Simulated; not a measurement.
Grey tin (α-Sn) was calculated with Hartree–Fock (PAW).

Numerical settings: plane-wave cutoff 520 eV, 8×8×8 k mesh, finite displacements, scalar-relativistic PAW data made under PBE.

Cell (relaxed at this level):

```
CELL_PARAMETERS angstrom
      0.00000     3.30237     3.30237
      3.30237     0.00000     3.30237
      3.30237     3.30237     0.00000
ATOMIC_POSITIONS crystal
  Sn 0.50000 0.50000 0.50000
  Sn 0.75000 0.75000 0.75000
```

Problem. Give the computed zone-centre TO phonon frequency.

Solution. 
- zone-centre TO phonon frequency: 216 cm⁻¹

Measured, for comparison: zone-centre TO phonon frequency 200 cm⁻¹ (low temperature, zero-point motion not removed; as tabulated in Tanner et al. (2021), arXiv:2110.11888). Computed (rounded) less measured: zone-centre TO phonon frequency +8 %.

Note: the run passed through a metallic state, so it can have ended on another state than the lowest.

Spin–orbit coupling is not included.
